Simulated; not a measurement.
# NH₃S (triplet): one geometry, many settings at distance N1–H4 along a hydrogen transfer = 1.459 Å

Aim: run NH₃S (triplet) at one geometry under a spread of methods and options, and see what each costs and gives.

Computed with an electronic-structure code, Gaussian basis. Level: the settings change from run to run.

9 further runs of the same task are left out: 1 for a mislabelled method, 8 that didn't finish.

### 1 The geometry

The geometry derives from fragments relaxed apart (PBE0/def2-TZVP) and kept rigid, so it is no stationary point. A hydrogen atom is moved between rigid fragments.

5 atoms, charge 0, spin multiplicity 3.

Atoms are counted from 1 here; the program's logs count them from 0.

Bond lengths: N1–H2 1.012 Å, N1–H3 1.012 Å, H4–S5 1.558 Å. Angles: H2–N1–H3 107.1°.

### 2 CCSD(T) on ROHF/cc-pVDZ

in.yaml

```yaml
crystal:
  periodic: [false, false, false]
  atoms:
    - {symbol: N, position_ang: [-1.988194, -0.011611, -0.018071]}
    - {symbol: H, position_ang: [-2.285474, 0.956222, -0.018071]}
    - {symbol: H, position_ang: [-2.285473, -0.413910, 0.862188]}
    - {symbol: H, position_ang: [-0.529194, -0.011611, -0.018072]}
    - {symbol: S, position_ang: [1.028806, -0.011610, -0.018072]}
basis:
  gaussian: {orbitals: cc-pVDZ}
magnetization: {spin_polarized: false, initial_magnetization: 2}
correlation: {method: ccsd_t, electrons: outside_noble_gas}
scf: {omitted_lower_state_checks: [cluster_reference]}
output: {forces: true}
```

On the command line:

```
dft run in.yaml --threads 1 --pin off --events-out ev --progress --plain --max-ram 2393MiB
```

Standard output, cut to the lines that bear on the results:

```text
Functional definition: HF
  name "HF"
  cite "Fock, Z. Phys. 61, 126 (1930) doi:10.1007/BF01340294"
  parent pbe
[...]
461 factors; integrals over basis functions are off by at most 1.4e-3 eV
[...]
mean field -12343.68712574 eV, -453.6221350192 hartree, gradient 5.2e-9 eV, S^2 2.000000; 12 other end points of the search recorded, 0 dependent functions left out
6 core orbitals not correlated: weight in the atoms' cores, before any rotation towards them, 1.000 or more for the frozen orbitals, at most 0.000 for the correlated occupied ones
reference -12343.68712574 eV, -453.6221350192 hartree; 8, 6 occupied and 33, 35 virtual orbitals, 461 factors
second order -7.49773095 eV of doubles, -0.16982878 eV of singles
cycle   1  -8.38186957 eV  change   -7.1e-1 eV  update   7.4e-2
[...]
cycle  31  -8.76236460 eV  change   -2.0e-9 eV  update   7.0e-9
perturbative correction -0.20710622 eV, -0.0076110132 hartree
[...]
the multipliers restart with 30 DIIS vectors
Total energy: -12352.65659655 eV, -453.9517569919 hartree
Atom 0 at    -1.988194    -0.011611    -0.018071 Å, force     1.071487    -0.908360    -1.413872 eV/Å
Atom 1 at    -2.285474     0.956222    -0.018071 Å, force    -0.143065     1.000350     0.307188 eV/Å
Atom 2 at    -2.285473    -0.413910     0.862188 Å, force    -0.143064    -0.136423     1.037523 eV/Å
Atom 3 at    -0.529194    -0.011611    -0.018072 Å, force     0.129396    -0.026872    -0.041826 eV/Å
Atom 4 at     1.028806    -0.011610    -0.018072 Å, force    -0.914754     0.071305     0.110987 eV/Å
Dipole moment:    -0.494397     0.168074     0.261609 e Å
Checks for a lower state left out: cluster_reference
```

Run time: 27 s. Hardware: 1 thread of Arm Neoverse V2, shared host.

From the report: correlation -8.9695 eV; T1 0.044; largest double amplitude 0.06.

### 3 CCSD on UHF/cc-pVDZ

in.yaml, as its differences from that of step 2:

```diff
@@ -10,5 +10,4 @@
   gaussian: {orbitals: cc-pVDZ}
-magnetization: {spin_polarized: false, initial_magnetization: 2}
-correlation: {method: ccsd_t, electrons: outside_noble_gas}
-scf: {omitted_lower_state_checks: [cluster_reference]}
+magnetization: {spin_polarized: true, initial_magnetization: 2}
+correlation: {method: ccsd, electrons: outside_noble_gas, diis_vectors: 1}
 output: {forces: true}
```

Launched as before.

Standard output, cut to the lines that bear on the results:

```text
Functional definition: HF
  name "HF"
  cite "Fock, Z. Phys. 61, 126 (1930) doi:10.1007/BF01340294"
  parent pbe
[...]
461 factors; integrals over basis functions are off by at most 1.4e-3 eV
[...]
mean field -12344.00701229 eV, -453.6338906331 hartree, gradient 2.7e-6 eV, S^2 2.048186; 15 other end points of the search recorded, 0 dependent functions left out
determinant -12344.00701229 eV, -453.6338906331 hartree, with singles and doubles -12352.45646987 eV, -453.9444024720 hartree
determinant -12343.99020020 eV, -453.6332728001 hartree, with singles and doubles -12352.43911952 eV, -453.9437648585 hartree
determinant -12342.00251436 eV, -453.5602266930 hartree, with singles and doubles -12350.56361021 eV, -453.8748411627 hartree
determinant -12341.99602788 eV, -453.5599883194 hartree, with singles and doubles -12350.51996557 eV, -453.8732372516 hartree
[...]
reference -12344.00701229 eV, -453.6338906331 hartree; 8, 6 occupied and 33, 35 virtual orbitals, 461 factors
second order -7.36769646 eV of doubles, -0.00000000 eV of singles
cycle   1  -8.45548462 eV  change    2.3e-6 eV  update   5.0e-6
[...]
cycle   5  -8.45548696 eV  change    9.9e-9 eV  update   5.5e-9
[...]
Total energy: -12352.46249925 eV, -453.9446240476 hartree
Atom 0 at    -1.988194    -0.011611    -0.018071 Å, force     0.941560    -0.857450    -1.334630 eV/Å
Atom 1 at    -2.285474     0.956222    -0.018071 Å, force    -0.130152     0.939185     0.295601 eV/Å
Atom 2 at    -2.285473    -0.413910     0.862188 Å, force    -0.130151    -0.121538     0.977076 eV/Å
Atom 3 at    -0.529194    -0.011611    -0.018072 Å, force     0.313019    -0.031696    -0.049336 eV/Å
Atom 4 at     1.028806    -0.011610    -0.018072 Å, force    -0.994277     0.071498     0.111288 eV/Å
Dipole moment:    -0.510997     0.169541     0.263893 e Å
```

Wall time 11 s (1 thread of Arm Neoverse V2, shared host).

From the report: ⟨S²⟩ of the determinant 2.048 (pure triplet: 2.00); correlation -8.4555 eV; T1 0.024; largest double amplitude 0.06.

### 4 BCCD/cc-pVDZ

in.yaml, as its differences from that of step 3:

```diff
@@ -10,4 +10,5 @@
   gaussian: {orbitals: cc-pVDZ}
-magnetization: {spin_polarized: true, initial_magnetization: 2}
-correlation: {method: ccsd, electrons: outside_noble_gas, diis_vectors: 1}
+magnetization: {spin_polarized: false, initial_magnetization: 2}
+hamiltonian: {xc: {name: PBE0}}
+correlation: {method: bccd, electrons: valence}
 output: {forces: true}
```

Same command.

Standard output, cut to the lines that bear on the results:

```text
Functional definition: PBE0
  name "PBE0"
  cite "Adamo & Barone, J. Chem. Phys. 110, 6158 (1999) doi:10.1063/1.478522"
  cite "Perdew, Burke & Ernzerhof, Phys. Rev. Lett. 77, 3865 (1996) doi:10.1103/PhysRevLett.77.3865"
  parent pbe
[...]
461 factors; integrals over basis functions are off by at most 1.4e-3 eV
[...]
mean field -12365.27666299 eV, -454.4155358794 hartree, gradient 8.4e-9 eV, S^2 2.000000; 8 other end points of the search recorded, 0 dependent functions left out
[...]
6 core orbitals not correlated: weight in the atoms' cores, before any rotation towards them, 1.000 or more for the frozen orbitals, at most 0.000 for the correlated occupied ones
reference -12343.28593145 eV, -453.6073914009 hartree; 8, 6 occupied and 33, 35 virtual orbitals, 461 factors
second order -8.01774590 eV of doubles, -0.38926447 eV of singles
cycle   1  -8.82551927 eV  change   -4.1e-1 eV  update   7.2e-2
[...]
cycle  29  -9.11852472 eV  change   6.3e-10 eV  update   6.6e-9
[...]
the multipliers restart with 30 DIIS vectors
Total energy: -12352.40445616 eV, -453.9424910035 hartree
Atom 0 at    -1.988194    -0.011611    -0.018071 Å, force     0.935063    -0.851098    -1.324744 eV/Å
Atom 1 at    -2.285474     0.956222    -0.018071 Å, force    -0.131694     0.932759     0.294701 eV/Å
Atom 2 at    -2.285473    -0.413910     0.862188 Å, force    -0.131694    -0.119684     0.970857 eV/Å
Atom 3 at    -0.529194    -0.011611    -0.018072 Å, force     0.337286    -0.033706    -0.052464 eV/Å
Atom 4 at     1.028806    -0.011610    -0.018072 Å, force    -1.008961     0.071730     0.111649 eV/Å
Dipole moment:    -0.514235     0.169618     0.264012 e Å
```

It took 44 s on 1 thread of Arm Neoverse V2, shared host.

From the report: correlation -9.1185 eV; largest double amplitude 0.06.

### 5 The runs in one table

Where basis and cores are those of an earlier UCCSDT(Q)/cc-pVDZ run (-12352.7064 eV), and the state is the same kind, the miss against it is given.

```
                          level         correlated  functions  energy (eV)  from UCCSDT(Q) (meV)  time
        CCSD(T) on ROHF/cc-pVDZ  outside noble gas         47  -12352.6566                  49.8  27 s
            CCSD on UHF/cc-pVDZ  outside noble gas         47  -12352.4625                 243.9  11 s
BCCD/cc-pVDZ (on PBE0 orbitals)            valence         47  -12352.4045                 302.0  44 s
```

### 6 Outcome

```
quantity                                  value
    runs                                      3
quickest              CCSD on UHF/cc-pVDZ, 11 s
 slowest  BCCD/cc-pVDZ (on PBE0 orbitals), 44 s
```

**Reading.** Total energies in different bases, with other cores or another treatment of relativity can't be set against each other. BCCD/cc-pVDZ (on PBE0 orbitals) took 4 times as long as CCSD on UHF/cc-pVDZ; the jobs differ in more than the method. Among the correlated runs with a miss given, it spans +50 to +302 meV. Cores frozen from Kohn-Sham orbitals shift the total energy.
